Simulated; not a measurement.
# CH₇N₃: a spread of methods and bases

Aim: run CH₇N₃ under a spread of inputs, and see what each costs and gives.

The runs use an electronic-structure code, Gaussian basis; the settings change from run to run.

## Step 1: The molecule

An earlier PBE0-D4 in a triple-zeta def2 set relaxation fixed the geometry.

11 atoms, charge 0, spin multiplicity 1.

Atoms are counted from 1 here; the program's logs count them from 0.

Bond lengths: N1–C2 1.450 Å, N1–H5 1.015 Å, N1–H6 1.014 Å, C2–N3 1.450 Å, C2–N4 1.450 Å, C2–H7 1.096 Å, N3–H8 1.014 Å, N3–H9 1.015 Å, N4–H10 1.014 Å, N4–H11 1.015 Å. Angles: C2–N1–H5 110.0°, C2–N1–H6 109.7°, H5–N1–H6 107.3°, N1–C2–N3 112.0°, N1–C2–N4 112.0°, N1–C2–H7 106.8°, N3–C2–N4 112.0°, N3–C2–H7 106.8°, N4–C2–H7 106.8°, C2–N3–H8 109.7°, C2–N3–H9 110.0°, H8–N3–H9 107.3°, C2–N4–H10 109.7°, C2–N4–H11 110.0°, H10–N4–H11 107.3°.

Geometry (Å):

```xyz
11

N    -0.8491    1.0739   -0.1741
C     0.3063    0.2717    0.1765
N    -0.0033   -0.7091    1.1980
N     0.9213   -0.3332   -0.9886
H    -1.5457    0.4969   -0.6352
H    -1.2751    1.4458    0.6679
H     1.0473    0.9547    0.6073
H     0.8162   -1.2764    1.3866
H    -0.7336   -1.3336    0.8702
H     1.0852    0.3758   -1.6952
H     0.2959   -1.0232   -1.3929
```

## Step 2: r2SCANh/aug-pcseg-2

in.yaml

```yaml
crystal:
  periodic: [false, false, false]
  atoms:
    - {symbol: N, position_ang: [-0.849101, 1.073882, -0.174136]}
    - {symbol: C, position_ang: [0.306339, 0.271713, 0.176512]}
    - {symbol: N, position_ang: [-0.003323, -0.709142, 1.198030]}
    - {symbol: N, position_ang: [0.921306, -0.333170, -0.988567]}
    - {symbol: H, position_ang: [-1.545740, 0.496875, -0.635172]}
    - {symbol: H, position_ang: [-1.275104, 1.445787, 0.667931]}
    - {symbol: H, position_ang: [1.047339, 0.954714, 0.607285]}
    - {symbol: H, position_ang: [0.816153, -1.276386, 1.386612]}
    - {symbol: H, position_ang: [-0.733618, -1.333648, 0.870213]}
    - {symbol: H, position_ang: [1.085186, 0.375795, -1.695239]}
    - {symbol: H, position_ang: [0.295862, -1.023219, -1.392869]}
basis:
  gaussian: {orbitals: aug-pcseg-2}
hamiltonian: {xc: {name: r2SCANh}}
```

Launch:

```sh
$ dft run in.yaml --threads 2 --pin off --events-out ev --progress --plain --max-ram 4352MiB
```

The log of the run:

```text
Functional definition: r2SCANh
  name "r2SCANh"
  cite "Bursch, Neugebauer, Ehlert & Grimme, J. Chem. Phys. 156, 134105 (2022) doi:10.1063/5.0086040"
  cite "Furness, Kaplan, Ning, Perdew & Sun, J. Phys. Chem. Lett. 11, 8208 (2020) doi:10.1021/acs.jpclett.0c02405"
  cite "Furness, Kaplan, Ning, Perdew & Sun, J. Phys. Chem. Lett. 11, 9248 (2020) doi:10.1021/acs.jpclett.0c03077"
  parent r2scan
  parameter a = 0.1
  parameter k0 = 0.174
  parameter k1 = 0.065
  parameter a1 = 4.9479
  exchange = (1 - a)*r2scan_x(k0 = k0, k1 = k1, a1 = a1) + a*exact_x
  correlation = r2scan_c
1187 factors; their error is unknown
mean field evaluation 1: about -5605.7960 eV, gradient 8.5e1 eV
mean field evaluation 2: about -5581.3916 eV, gradient 1.3e2 eV
mean field evaluation 4: about -5619.8762 eV, gradient 5.6e0 eV
mean field evaluation 8: about -5619.9378 eV, gradient 3.5e-2 eV
mean field evaluation 16: about -5619.9030 eV, gradient 5.2e-5 eV
mean field -5619.90297137 eV, -206.5276248907 hartree, gradient 5.2e-5 eV, S^2 0.000000; 0 other end points of the search recorded, 0 dependent functions left out
reference -5619.90299189 eV, -206.5276256449 hartree; 17, 17 occupied and 328, 328 virtual orbitals, 1187 factors
Total energy: -5619.90299189 eV, -206.5276256449 hartree
```

Wall time 9.5 s (2 threads of AMD EPYC 7B13, shared host); peak memory 0.75 GiB.

## Step 3: PBE/x2c-TZVPPall

This run has charge +1, multiplicity 2, D3(BJ) dispersion, the search for lower states set to full.

in.yaml: that of step 2 with these lines changed.

```diff
@@ -15,3 +15,7 @@
 basis:
-  gaussian: {orbitals: aug-pcseg-2}
-hamiltonian: {xc: {name: r2SCANh}}
+  gaussian: {orbitals: x2c-TZVPPall}
+total_charge: 1
+magnetization: {spin_polarized: true, initial_magnetization: 1}
+hamiltonian: {xc: {name: PBE}, dispersion: d3bj}
+scf: {lower_state_search: full}
+output: {forces: true}
```

The command is unchanged.

The log of the run:

```text
Functional definition: PBE
  name "PBE"
  cite "Perdew, Burke & Ernzerhof, Phys. Rev. Lett. 77, 3865 (1996) doi:10.1103/PhysRevLett.77.3865"
  parent pbe
  parameter kappa = 0.804
  parameter beta = 0.06672455060314922
  exchange = pbe_x(kappa = kappa, mu = beta*pi^2/3)
  correlation = pbe_c(beta = beta)
1058 factors; their error is unknown
mean field evaluation 1: about -5589.7726 eV, gradient 7.3e1 eV
mean field evaluation 2: about -5556.6411 eV, gradient 1.1e2 eV
mean field evaluation 4: about -5610.2327 eV, gradient 9.6e0 eV
mean field evaluation 8: about -5610.7162 eV, gradient 1.5e0 eV
mean field evaluation 16: about -5610.7016 eV, gradient 8.1e-3 eV
mean field evaluation 32: about -5610.1957 eV, gradient 6.2e-2 eV
mean field evaluation 64: about -5610.1747 eV, gradient 7.4e-1 eV
mean field -5610.70155586 eV, -206.1894791076 hartree, gradient 4.9e-6 eV, S^2 0.752567; 4 other end points of the search recorded, 0 dependent functions left out
the calculation of the forces begins
reference -5610.70159025 eV, -206.1894803715 hartree; 17, 16 occupied and 205, 206 virtual orbitals, 1058 factors
Total energy: -5610.89131367 eV, -206.1964525785 hartree
Relativity: scalar
Atom 0 at    -0.849101     1.073882    -0.174136 Å, force     0.324603    -1.341961     0.727873 eV/Å
Atom 1 at     0.306339     0.271713     0.176512 Å, force    -0.195909    -0.180429    -0.113788 eV/Å
Atom 2 at    -0.003323    -0.709142     1.198030 Å, force     0.352073     0.045857    -1.520166 eV/Å
Atom 3 at     0.921306    -0.333170    -0.988567 Å, force    -1.347676     0.677755     0.401931 eV/Å
Atom 4 at    -1.545740     0.496875    -0.635172 Å, force    -0.329441     0.105551    -0.599808 eV/Å
Atom 5 at    -1.275104     1.445787     0.667931 Å, force    -0.045510     0.942441     0.259341 eV/Å
Atom 6 at     1.047339     0.954714     0.607285 Å, force     0.327724     0.302017     0.190554 eV/Å
Atom 7 at     0.816153    -1.276386     1.386612 Å, force     0.509772    -0.023013     0.834970 eV/Å
Atom 8 at    -0.733618    -1.333648     0.870213 Å, force    -0.593153    -0.180801     0.308029 eV/Å
Atom 9 at     1.085186     0.375795    -1.695239 Å, force     0.871397     0.311557    -0.317614 eV/Å
Atom 10 at     0.295862    -1.023219    -1.392869 Å, force     0.126120    -0.658974    -0.171321 eV/Å
Dipole moment:    -0.233802    -0.215506    -0.135920 e Å
```

It took 14 s on 2 threads of AMD EPYC 7B13, shared host; peak memory 0.61 GiB.

Largest force 1.561 eV/Å, ⟨S²⟩ 0.753.

## Step 4: BLYP/def2-mTZVPP

This run has a point charge of 2.00 e beside it.

in.yaml: that of step 3 with these lines changed.

```diff
@@ -15,7 +15,4 @@
 basis:
-  gaussian: {orbitals: x2c-TZVPPall}
-total_charge: 1
-magnetization: {spin_polarized: true, initial_magnetization: 1}
-hamiltonian: {xc: {name: PBE}, dispersion: d3bj}
-scf: {lower_state_search: full}
+  gaussian: {orbitals: def2-mTZVPP, point_charges: [{charge: 2.00, position_ang: [3.978, -0.237, -0.918]}]}
+hamiltonian: {xc: {name: BLYP}}
 output: {forces: true}
```

The command is unchanged.

The log of the run:

```text
Functional definition: BLYP
  name "BLYP"
  cite "Becke, Phys. Rev. A 38, 3098 (1988) doi:10.1103/PhysRevA.38.3098"
  cite "Lee, Yang & Parr, Phys. Rev. B 37, 785 (1988) doi:10.1103/PhysRevB.37.785"
  parameter beta = 0.0042
  parameter a = 0.04918
  parameter b = 0.132
  parameter c = 0.2533
  parameter d = 0.349
  exchange = b88_x(beta = beta)
  correlation = lyp_c(a = a, b = b, c = c, d = d)
1052 factors; their error is unknown
mean field evaluation 1: about -5604.2663 eV, gradient 9.8e1 eV
mean field evaluation 2: about -5552.3743 eV, gradient 1.7e2 eV
mean field evaluation 4: about -5622.5908 eV, gradient 9.4e0 eV
mean field evaluation 8: about -5622.7752 eV, gradient 6.1e-2 eV
mean field evaluation 16: about -5622.7426 eV, gradient 9.4e-5 eV
mean field -5622.74260473 eV, -206.6319794922 hartree, gradient 9.7e-6 eV, S^2 0.000000; 0 other end points of the search recorded, 0 dependent functions left out
the calculation of the forces begins
reference -5622.74288040 eV, -206.6319896228 hartree; 17, 17 occupied and 109, 109 virtual orbitals, 1052 factors
Total energy: -5622.74288040 eV, -206.6319896228 hartree
Atom 0 at    -0.849101     1.073882    -0.174136 Å, force     0.554429     0.050168    -0.589078 eV/Å
Atom 1 at     0.306339     0.271713     0.176512 Å, force    -0.929759     0.692377     1.562394 eV/Å
Atom 2 at    -0.003323    -0.709142     1.198030 Å, force     0.343986     0.109482    -0.051295 eV/Å
Atom 3 at     0.921306    -0.333170    -0.988567 Å, force     3.398566    -0.281464    -0.824571 eV/Å
Atom 4 at    -1.545740     0.496875    -0.635172 Å, force    -0.441151    -0.125505    -0.224905 eV/Å
Atom 5 at    -1.275104     1.445787     0.667931 Å, force    -0.179515     0.216568     0.310146 eV/Å
Atom 6 at     1.047339     0.954714     0.607285 Å, force     0.277990     0.242298     0.169610 eV/Å
Atom 7 at     0.816153    -1.276386     1.386612 Å, force     0.251793    -0.423342     0.421070 eV/Å
Atom 8 at    -0.733618    -1.333648     0.870213 Å, force    -0.466148    -0.277642     0.068160 eV/Å
Atom 9 at     1.085186     0.375795    -1.695239 Å, force    -0.645070     0.552166    -0.591352 eV/Å
Atom 10 at     0.295862    -1.023219    -1.392869 Å, force    -0.035760    -0.493547    -0.314119 eV/Å
Dipole moment:    -1.037075    -0.151358     0.058567 e Å
```

It took 1.4 s on 2 threads of AMD EPYC 7B13, shared host; peak memory 0.4 GiB.

Largest force 3.508 eV/Å, dipole 5.04 D.

## Step 5: wB97M-V/def2-mTZVPP

This run has multiplicity 3, density fitting with cc-pVTZ-jkfit, a grid of angular degree 23.

in.yaml: that of step 4 with these lines changed.

```diff
@@ -15,4 +15,4 @@
 basis:
-  gaussian: {orbitals: def2-mTZVPP, point_charges: [{charge: 2.00, position_ang: [3.978, -0.237, -0.918]}]}
-hamiltonian: {xc: {name: BLYP}}
-output: {forces: true}
+  gaussian: {orbitals: def2-mTZVPP, fitting: {mean_field: cc-pVTZ-jkfit}, final_grid: {core_spheres: 8, valence_spheres: 7, degree: 23}}
+magnetization: {spin_polarized: true, initial_magnetization: 2}
+hamiltonian: {xc: {name: wB97M-V}}
```

The command is unchanged.

The log of the run:

```text
Functional definition: wB97M-V
  name "wB97M-V"
  cite "Mardirossian & Head-Gordon, J. Chem. Phys. 144, 214110 (2016) doi:10.1063/1.4952647"
  cite "Becke, J. Chem. Phys. 107, 8554 (1997) doi:10.1063/1.475007"
  cite "Vydrov & Van Voorhis, J. Chem. Phys. 133, 244103 (2010) doi:10.1063/1.3521275"
  # Of w^i u^j: cxij and so on, Table III.
  parameter omega = 0.3/bohr
  parameter cx = 0.15
  parameter cx01 = 1.007
  parameter cx10 = 0.259
  parameter css00 = 0.443
  parameter css04 = -1.437
  parameter css10 = -4.535
  parameter css20 = -3.390
  parameter css43 = 4.278
  parameter cos00 = 1.000
  parameter cos10 = 1.358
  parameter cos20 = 2.924
  parameter cos21 = -8.812
  parameter cos60 = -1.390
  parameter cos61 = 9.142
  parameter b = 6.0
  parameter c = 0.01
  gx(w, u) = 1 - cx + cx01*u + cx10*w
  gss(w, u) = css00 + css04*u^4 + css10*w + css20*w^2 + css43*w^4*u^3
  gos(w, u) = cos00 + cos10*w + (cos20 + cos21*u)*w^2 + (cos60 + cos61*u)*w^6
  exchange = spin_sum(e_x_unif_sr(omega)*gx(b97_w, b97_u_x)) + cx*exact_x_sr(omega) + exact_x_lr(omega)
  correlation = spin_sum(e_c_pw_mod_same_spin*gss(b97_w, b97_u_same))
      + integral(e_c_pw_mod_opposite_spin*gos(b97_w_opposite, b97_u_opposite)) + vv10(b, c)
526 factors; integrals over basis functions are off by at most 1.5e-1 eV
526 factors; integrals over basis functions are off by at most 5.0e-7 eV
mean field evaluation 1: about -5608.5542 eV, gradient 3.4e1 eV
mean field evaluation 2: about -5610.1108 eV, gradient 2.9e1 eV
mean field evaluation 4: about -5613.0476 eV, gradient 7.6e-1 eV
mean field evaluation 8: about -5613.0497 eV, gradient 1.0e-1 eV
mean field evaluation 16: about -5613.0503 eV, gradient 2.2e-3 eV
mean field evaluation 32: about -5613.0503 eV, gradient 3.2e-4 eV
mean field evaluation 64: about -5613.0919 eV, gradient 2.7e-6 eV
mean field -5613.09190373 eV, -206.2773227718 hartree, gradient 1.9e-6 eV, S^2 2.005907; 12 other end points of the search recorded, 0 dependent functions left out
reference -5613.09193419 eV, -206.2773238911 hartree; 18, 16 occupied and 108, 110 virtual orbitals, 526 factors
Total energy: -5613.09193419 eV, -206.2773238911 hartree
```

Run time: 35 s. Hardware: 2 threads of AMD EPYC 7B13, shared host; peak memory 0.4 GiB.

⟨S²⟩ 2.006.

## Step 6: rPW86-PBE/def2-SVP

This run has a grid of angular degree 47, relativity set to scalar.

in.yaml: that of step 5 with these lines changed.

```diff
@@ -15,4 +15,4 @@
 basis:
-  gaussian: {orbitals: def2-mTZVPP, fitting: {mean_field: cc-pVTZ-jkfit}, final_grid: {core_spheres: 8, valence_spheres: 7, degree: 23}}
-magnetization: {spin_polarized: true, initial_magnetization: 2}
-hamiltonian: {xc: {name: wB97M-V}}
+  gaussian: {orbitals: def2-SVP, final_grid: {core_spheres: 20, valence_spheres: 16, degree: 47}}
+hamiltonian: {xc: {name: rPW86-PBE}, pseudopotentials: {relativity: scalar}}
+output: {forces: true}
```

Same command.

The log of the run:

```text
Functional definition: rPW86-PBE
  name "rPW86-PBE"
  cite "Murray, Lee & Langreth, J. Chem. Theory Comput. 5, 2754 (2009) doi:10.1021/ct900365q"
  cite "Perdew, Burke & Ernzerhof, Phys. Rev. Lett. 77, 3865 (1996) doi:10.1103/PhysRevLett.77.3865"
  parent pbe
  exchange = rpw86_x
  correlation = pbe_c
1080 factors; their error is unknown
mean field evaluation 1: about -5616.0355 eV, gradient 8.5e1 eV
mean field evaluation 2: about -5586.9491 eV, gradient 1.4e2 eV
mean field evaluation 4: about -5630.9172 eV, gradient 4.8e0 eV
mean field evaluation 8: about -5630.9581 eV, gradient 3.5e-2 eV
mean field evaluation 16: about -5630.8868 eV, gradient 6.0e-5 eV
mean field -5630.88676681 eV, -206.9312719283 hartree, gradient 9.8e-6 eV, S^2 0.000000; 0 other end points of the search recorded, 0 dependent functions left out
the calculation of the forces begins
reference -5630.88685519 eV, -206.9312751761 hartree; 17, 17 occupied and 74, 74 virtual orbitals, 1080 factors
Total energy: -5630.88685519 eV, -206.9312751761 hartree
Relativity: scalar
Atom 0 at    -0.849101     1.073882    -0.174136 Å, force     0.287165     0.554931    -0.378401 eV/Å
Atom 1 at     0.306339     0.271713     0.176512 Å, force    -0.176693    -0.162687    -0.102668 eV/Å
Atom 2 at    -0.003323    -0.709142     1.198030 Å, force    -0.139667     0.407387     0.589774 eV/Å
Atom 3 at     0.921306    -0.333170    -0.988567 Å, force     0.646162    -0.231033     0.249832 eV/Å
Atom 4 at    -1.545740     0.496875    -0.635172 Å, force    -0.431311    -0.361850    -0.216630 eV/Å
Atom 5 at    -1.275104     1.445787     0.667931 Å, force    -0.301978     0.197851     0.480570 eV/Å
Atom 6 at     1.047339     0.954714     0.607285 Å, force     0.385413     0.355171     0.224004 eV/Å
Atom 7 at     0.816153    -1.276386     1.386612 Å, force     0.452525    -0.382152     0.102296 eV/Å
Atom 8 at    -0.733618    -1.333648     0.870213 Å, force    -0.388880    -0.401830    -0.225990 eV/Å
Atom 9 at     1.085186     0.375795    -1.695239 Å, force     0.068635     0.386219    -0.455313 eV/Å
Atom 10 at     0.295862    -1.023219    -1.392869 Å, force    -0.401372    -0.362007    -0.267474 eV/Å
Dipole moment:    -0.229841    -0.211834    -0.133629 e Å
```

Wall time 2.1 s (2 threads of AMD EPYC 7B13, shared host); peak memory 0.4 GiB.

Largest force 0.730 eV/Å, dipole 1.63 D.

## Step 7: PBE0-DH/def2-mTZVPP

This run has atoms shaken by 0.03 Å, density fitting with cc-pVTZ-jkfit, high accuracy, the search for lower states set to off.

in.yaml

```yaml
crystal:
  periodic: [false, false, false]
  atoms:
    - {symbol: N, position_ang: [-0.857192, 1.073529, -0.192107]}
    - {symbol: C, position_ang: [0.307761, 0.288079, 0.181209]}
    - {symbol: N, position_ang: [-0.020297, -0.691748, 1.179187]}
    - {symbol: N, position_ang: [0.951335, -0.269287, -0.943180]}
    - {symbol: H, position_ang: [-1.555497, 0.539574, -0.653305]}
    - {symbol: H, position_ang: [-1.294667, 1.477618, 0.687303]}
    - {symbol: H, position_ang: [1.008244, 0.935843, 0.612431]}
    - {symbol: H, position_ang: [0.843473, -1.331199, 1.387877]}
    - {symbol: H, position_ang: [-0.731850, -1.383660, 0.878632]}
    - {symbol: H, position_ang: [1.108306, 0.386697, -1.645190]}
    - {symbol: H, position_ang: [0.301175, -0.992393, -1.393889]}
basis:
  gaussian: {orbitals: def2-mTZVPP, fitting: {mean_field: cc-pVTZ-jkfit}}
hamiltonian: {xc: {name: PBE0-DH}}
accuracy: high
scf: {lower_state_search: off}
```

Launched as before.

The log of the run:

```text
Functional definition: PBE0-DH
  name "PBE0-DH"
  cite "Brémond & Adamo, J. Chem. Phys. 135, 024106 (2011) doi:10.1063/1.3604569"
  cite "Perdew, Burke & Ernzerhof, Phys. Rev. Lett. 77, 3865 (1996) doi:10.1103/PhysRevLett.77.3865"
  parameter a = 1/2
  parameter c = 1/8
  exchange = (1 - a)*pbe_x + a*exact_x
  correlation = (1 - c)*pbe_c + c*(mp2_os + mp2_ss)
these checks for a lower state are left out or cut short: stability, starts, cluster_reference, orbital_swaps, neighbouring_geometries, increment
526 factors; integrals over basis functions are off by at most 1.5e-1 eV
mean field evaluation 1: about -5606.1450 eV, gradient 5.9e1 eV
mean field evaluation 2: about -5606.1425 eV, gradient 5.9e1 eV
mean field evaluation 4: about -5612.9591 eV, gradient 2.3e0 eV
mean field evaluation 8: about -5612.9738 eV, gradient 6.3e-2 eV
mean field evaluation 16: about -5612.9738 eV, gradient 2.4e-6 eV
mean field -5612.97378533 eV, -206.2729820007 hartree, gradient 3.2e-8 eV, S^2 0.000000; 0 other end points of the search recorded, 0 dependent functions left out
4 core orbitals not correlated: weight in the atoms' cores, before any rotation towards them, 1.000 or more for the frozen orbitals, at most 0.000 for the correlated occupied ones
reference -5612.97378665 eV, -206.2729820493 hartree; 13, 13 occupied and 109, 109 virtual orbitals, 526 factors
second order -24.20147709 eV of doubles, -0.00000000 eV of singles
Total energy: -5615.99897129 eV, -206.3841555341 hartree
Checks for a lower state left out: stability, starts, cluster_reference, orbital_swaps, neighbouring_geometries, increment
```

Wall time 2 s (2 threads of AMD EPYC 7B13, shared host); peak memory 0.4 GiB.

## Step 8: PBE-QIDH/6-31G*

This run has charge +1, multiplicity 2, density fitting with def2-universal-jkfit.

in.yaml

```yaml
crystal:
  periodic: [false, false, false]
  atoms:
    - {symbol: N, position_ang: [-0.849101, 1.073882, -0.174136]}
    - {symbol: C, position_ang: [0.306339, 0.271713, 0.176512]}
    - {symbol: N, position_ang: [-0.003323, -0.709142, 1.198030]}
    - {symbol: N, position_ang: [0.921306, -0.333170, -0.988567]}
    - {symbol: H, position_ang: [-1.545740, 0.496875, -0.635172]}
    - {symbol: H, position_ang: [-1.275104, 1.445787, 0.667931]}
    - {symbol: H, position_ang: [1.047339, 0.954714, 0.607285]}
    - {symbol: H, position_ang: [0.816153, -1.276386, 1.386612]}
    - {symbol: H, position_ang: [-0.733618, -1.333648, 0.870213]}
    - {symbol: H, position_ang: [1.085186, 0.375795, -1.695239]}
    - {symbol: H, position_ang: [0.295862, -1.023219, -1.392869]}
basis:
  gaussian: {orbitals: "6-31G*", fitting: {mean_field: def2-universal-jkfit}}
total_charge: 1
magnetization: {spin_polarized: true, initial_magnetization: 1}
hamiltonian: {xc: {name: PBE-QIDH}}
```

Launched as before.

The log of the run:

```text
Functional definition: PBE-QIDH
  name "PBE-QIDH"
  cite "Brémond, Sancho-García, Pérez-Jiménez & Adamo, J. Chem. Phys. 141, 031101 (2014) doi:10.1063/1.4890314"
  cite "Perdew, Burke & Ernzerhof, Phys. Rev. Lett. 77, 3865 (1996) doi:10.1103/PhysRevLett.77.3865"
  parameter a = 3^(-1/3)
  parameter c = 1/3
  exchange = (1 - a)*pbe_x + a*exact_x
  correlation = (1 - c)*pbe_c + c*(mp2_os + mp2_ss)
432 factors; integrals over basis functions are off by at most 4.6e-2 eV
mean field evaluation 1: about -5589.7674 eV, gradient 3.7e1 eV
mean field evaluation 2: about -5589.7661 eV, gradient 3.7e1 eV
mean field evaluation 4: about -5595.4737 eV, gradient 1.5e0 eV
mean field evaluation 8: about -5595.5086 eV, gradient 1.4e-1 eV
mean field evaluation 16: about -5595.5093 eV, gradient 2.4e-3 eV
mean field evaluation 32: about -5595.6728 eV, gradient 5.0e0 eV
mean field -5595.80584964 eV, -205.6420720007 hartree, gradient 2.5e-6 eV, S^2 0.757062; 2 other end points of the search recorded, 0 dependent functions left out
4 core orbitals not correlated: weight in the atoms' cores, before any rotation towards them, 1.000 or more for the frozen orbitals, at most 0.000 for the correlated occupied ones
reference -5595.80585667 eV, -205.6420722592 hartree; 13, 12 occupied and 57, 58 virtual orbitals, 432 factors
second order -18.13255023 eV of doubles, -0.00000000 eV of singles
Total energy: -5601.85004008 eV, -205.8641919027 hartree
```

It took 2.7 s on 2 threads of AMD EPYC 7B13, shared host; peak memory 0.4 GiB.

⟨S²⟩ 0.757.

[end of part 1 of 2]
